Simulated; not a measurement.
# AlN (quintet): correlated methods under varied settings

What do other methods and options give for AlN (quintet) at this geometry, and how long do they take?

Computed with an electronic-structure code, Gaussian basis. Level: the settings change from run to run.

23 further runs of the same task are left out: 8 that didn't finish, 15 set aside as unsound or not needed.

## (1) The geometry

The geometry is a PBE0/def2-TZVP stationary point (not a proven minimum) of the parent state, kept for this charge and spin.

2 atoms, charge 0, spin multiplicity 5.

Atoms are counted from 1 here; the program's logs count them from 0.

Bond lengths: Al1–N2 1.789 Å.

## (2) CASCI(6,5)/def2-SVP

The input, in.yaml:

```yaml
crystal:
  periodic: [false, false, false]
  atoms:
    - {symbol: Al, position_ang: [0.000000, 0.000000, 0.000000]}
    - {symbol: N, position_ang: [0.000000, 0.000000, 1.789283]}
basis:
  gaussian: {orbitals: def2-SVP, fitting: {mean_field: def2-universal-jkfit}}
magnetization: {spin_polarized: false, initial_magnetization: 4}
correlation: {active_space: {window: {electrons: 6, orbitals: 5}, fixed_orbitals: true}}
scf: {lower_state_search: off}
```

On the command line:

```sh
$ dft run in.yaml --threads 1 --pin off --events-out ev --progress --plain --max-ram 2393MiB
```

The program printed:

```text
Functional definition: HF
  name "HF"
  cite "Fock, Z. Phys. 61, 126 (1930) doi:10.1007/BF01340294"
  parent pbe
  exchange = exact_x
  correlation = 0
these checks for a lower state are left out or cut short: stability, starts, cluster_reference, orbital_swaps, neighbouring_geometries, increment
205 factors; integrals over basis functions are off by at most 7.4e-2 eV
mean field evaluation 1: about -8055.9367 eV, gradient 7.8e0 eV
mean field evaluation 2: about -8056.4955 eV, gradient 5.4e0 eV
mean field evaluation 4: about -8056.7127 eV, gradient 1.4e0 eV
mean field evaluation 8: about -8056.7590 eV, gradient 8.6e-7 eV
mean field -8056.75897794 eV, -296.0804313719 hartree, gradient 8.6e-7 eV, S^2 6.000000; 0 other end points of the search recorded, 0 dependent functions left out
reference -8056.75897794 eV, -296.0804313719 hartree; 12, 8 occupied and 20, 24 virtual orbitals, 205 factors
state -8056.75897794 eV, -296.0804313719 hartree
Total energy: -8056.75897794 eV, -296.0804313719 hartree
Checks for a lower state left out: stability, starts, cluster_reference, orbital_swaps, neighbouring_geometries, increment
```

Wall time 0.12 s (1 thread of Intel Xeon Platinum 8259CL at 2.50GHz, shared host).

From the report: 2 determinants; active occupations 2.00, 1.00, 1.00, 1.00, 1.00. With so small a space the active step adds no correlation: the energy is the mean field's.

## (3) BCCD on ROHF/def2-SVP

The input, in.yaml:

```yaml
crystal:
  periodic: [false, false, false]
  atoms:
    - {symbol: Al, position_ang: [0.000000, 0.000000, 0.000000]}
    - {symbol: N, position_ang: [0.000000, 0.000000, 1.789283]}
basis:
  gaussian: {orbitals: def2-SVP, point_charges: [{charge: -1.00, position_ang: [4.795, -0.892, 0.194]}]}
magnetization: {spin_polarized: false, initial_magnetization: 4}
correlation: {method: bccd, electrons: valence}
```

Launched as before.

The program printed (excerpt; [...] marks lines left out):

```text
Functional definition: HF
  name "HF"
  cite "Fock, Z. Phys. 61, 126 (1930) doi:10.1007/BF01340294"
  parent pbe
[...]
298 factors; integrals over basis functions are off by at most 6.9e-4 eV
[...]
mean field -8056.99646270 eV, -296.0891587758 hartree, gradient 1.0e-6 eV, S^2 6.000000; 15 other end points of the search recorded, 0 dependent functions left out
[...]
determinant -8056.99646270 eV, -296.0891587758 hartree, with singles and doubles -8060.92671635 eV, -296.2335929335 hartree
determinant -8056.75381249 eV, -296.0802415451 hartree, with singles and doubles -8060.69126313 eV, -296.2249401873 hartree
determinant -8055.66655727 eV, -296.0402856528 hartree, with singles and doubles -8059.48803386 eV, -296.1807223272 hartree
determinant -8055.49553943 eV, -296.0340008631 hartree, with singles and doubles -8059.33114376 eV, -296.1749567222 hartree
[...]
determinant -8055.09223388 eV, -296.0191796574 hartree, with singles and doubles -8058.85936093 eV, -296.1576190231 hartree
determinant -8053.95355007 eV, -295.9773337993 hartree, with singles and doubles -8058.22890948 eV, -296.1344503598 hartree
determinant -8056.99646270 eV, -296.0891587758 hartree, with singles and doubles -8060.92931946 eV, -296.2336885960 hartree
determinant -8056.75381249 eV, -296.0802415451 hartree, with singles and doubles -8060.69397356 eV, -296.2250397939 hartree
6 core orbitals not correlated: weight in the atoms' cores, before any rotation towards them, 1.000 or more for the frozen orbitals, at most 0.000 for the correlated occupied ones
reference -8056.99646270 eV, -296.0891587758 hartree; 6, 2 occupied and 20, 24 virtual orbitals, 298 factors
second order -3.20578906 eV of doubles, -0.10912891 eV of singles
cycle   1  -3.93471490 eV  change   -1.9e-3 eV  update   1.5e-2
[...]
cycle  13  -3.93212113 eV  change    3.9e-7 eV  update   5.8e-6
Total energy: -8060.92858383 eV, -296.2336615621 hartree
```

Wall time 2.9 s (1 thread of Intel Xeon Platinum 8259CL at 2.50GHz, shared host).

From the report: correlation -3.9321 eV; largest double amplitude 0.05.

## (4) CCSD on UHF/def2-SVPD

The input, in.yaml:

```yaml
crystal:
  periodic: [false, false, false]
  atoms:
    - {symbol: Al, position_ang: [0.000000, 0.000000, 0.000000]}
    - {symbol: N, position_ang: [0.000000, 0.000000, 1.789283]}
basis:
  gaussian: {orbitals: def2-SVPD}
magnetization: {spin_polarized: true, initial_magnetization: 4}
correlation: {method: ccsd, electrons: all}
```

Launched as before.

The program printed (excerpt; [...] marks lines left out):

```text
Functional definition: HF
  name "HF"
  cite "Fock, Z. Phys. 61, 126 (1930) doi:10.1007/BF01340294"
  parent pbe
[...]
406 factors; integrals over basis functions are off by at most 7.5e-4 eV
[...]
mean field -8057.19826816 eV, -296.0965749898 hartree, gradient 6.5e-6 eV, S^2 6.019365; 12 other end points of the search recorded, 0 dependent functions left out
determinant -8057.19826816 eV, -296.0965749898 hartree, with singles and doubles -8061.45168432 eV, -296.2528851504 hartree
determinant -8055.89489276 eV, -296.0486768272 hartree, with singles and doubles -8060.12626540 eV, -296.2041769036 hartree
determinant -8055.59609512 eV, -296.0376962164 hartree, with singles and doubles -8059.76048424 eV, -296.1907346938 hartree
determinant -8054.52901109 eV, -295.9984816015 hartree, with singles and doubles -8059.12914998 eV, -296.1675335879 hartree
reference -8057.19826816 eV, -296.0965749898 hartree; 12, 8 occupied and 32, 36 virtual orbitals, 406 factors
second order -3.65340090 eV of doubles, -0.00000000 eV of singles
cycle   1  -4.26404119 eV  change   -2.5e-1 eV  update   2.5e-2
[...]
cycle  10  -4.29835179 eV  change    8.9e-7 eV  update   1.1e-5
Total energy: -8061.49661995 eV, -296.2545365047 hartree
```

Run time: 5.5 s. Hardware: 1 thread of Intel Xeon Platinum 8259CL at 2.50GHz, shared host.

From the report: ⟨S²⟩ of the determinant 6.019 (pure quintet: 6.00); correlation -4.2984 eV; T1 0.020; largest double amplitude 0.05.

## (5) MP2 on ROHF/6-31G

The input, in.yaml:

```yaml
crystal:
  periodic: [false, false, false]
  atoms:
    - {symbol: Al, position_ang: [0.000000, 0.000000, 0.000000]}
    - {symbol: N, position_ang: [0.000000, 0.000000, 1.789283]}
basis:
  gaussian: {orbitals: 6-31G}
magnetization: {spin_polarized: false, initial_magnetization: 4}
correlation: {method: mp2, electrons: all}
```

Launched as before.

The program printed:

```text
Functional definition: HF
  name "HF"
  cite "Fock, Z. Phys. 61, 126 (1930) doi:10.1007/BF01340294"
  parent pbe
  exchange = exact_x
  correlation = 0
270 factors; integrals over basis functions are off by at most 1.1e-4 eV
mean field evaluation 1: about -8058.2303 eV, gradient 7.1e0 eV
mean field evaluation 2: about -8058.2902 eV, gradient 7.1e0 eV
mean field evaluation 4: about -8058.9801 eV, gradient 1.3e0 eV
mean field evaluation 8: about -8059.0827 eV, gradient 1.1e-1 eV
mean field evaluation 16: about -8057.9001 eV, gradient 8.1e0 eV
mean field evaluation 32: about -8059.0822 eV, gradient 1.5e-1 eV
mean field -8059.08310194 eV, -296.1658413534 hartree, gradient 2.4e-6 eV, S^2 6.000000; 5 other end points of the search recorded, 0 dependent functions left out
mean field evaluation 64: about -8059.1837 eV, gradient 7.3e-1 eV
mean field evaluation 96: about -8059.2320 eV, gradient 4.0e-1 eV
reference -8059.08310194 eV, -296.1658413534 hartree; 12, 8 occupied and 10, 14 virtual orbitals, 270 factors
second order -1.88628675 eV of doubles, -0.06782457 eV of singles
Total energy: -8061.03721326 eV, -296.2376536199 hartree
```

Wall time 0.48 s (1 thread of Intel Xeon Platinum 8259CL at 2.50GHz, shared host).

## (6) CCSD on ROHF/def2-TZVP

in.yaml: that of step 5 with these lines changed.

```diff
@@ -6,4 +6,4 @@
 basis:
-  gaussian: {orbitals: 6-31G}
+  gaussian: {orbitals: def2-TZVP}
 magnetization: {spin_polarized: false, initial_magnetization: 4}
-correlation: {method: mp2, electrons: all}
+correlation: {method: ccsd, electrons: outside_noble_gas}
```

The command is unchanged.

The program printed (excerpt; [...] marks lines left out):

```text
Functional definition: HF
  name "HF"
  cite "Fock, Z. Phys. 61, 126 (1930) doi:10.1007/BF01340294"
  parent pbe
[...]
423 factors; integrals over basis functions are off by at most 1.2e-3 eV
[...]
mean field -8061.07897662 eV, -296.2391883951 hartree, gradient 1.4e-6 eV, S^2 6.000000; 10 other end points of the search recorded, 0 dependent functions left out
[...]
determinant -8061.07897662 eV, -296.2391883951 hartree, with singles and doubles -8066.02213237 eV, -296.4208460183 hartree
determinant -8059.78915212 eV, -296.1917882190 hartree, with singles and doubles -8064.64393687 eV, -296.3701982678 hartree
determinant -8059.47944671 eV, -296.1804067554 hartree, with singles and doubles -8064.31812527 eV, -296.3582249126 hartree
determinant -8058.41031157 eV, -296.1411167635 hartree, with singles and doubles -8063.72526429 eV, -296.3364376733 hartree
6 core orbitals not correlated: weight in the atoms' cores, before any rotation towards them, 1.000 or more for the frozen orbitals, at most 0.000 for the correlated occupied ones
reference -8061.07897662 eV, -296.2391883951 hartree; 6, 2 occupied and 56, 60 virtual orbitals, 423 factors
second order -4.18918626 eV of doubles, -0.11707765 eV of singles
cycle   1  -4.90417831 eV  change   -4.4e-1 eV  update   2.2e-2
[...]
cycle  10  -4.93225745 eV  change    3.3e-6 eV  update   6.9e-6
Total energy: -8066.01123407 eV, -296.4204455132 hartree
```

It took 7 s on 1 thread of Intel Xeon Platinum 8259CL at 2.50GHz, shared host.

From the report: correlation -4.9323 eV; T1 0.038; largest double amplitude 0.04.

(Part 1 of 2 ends here.)
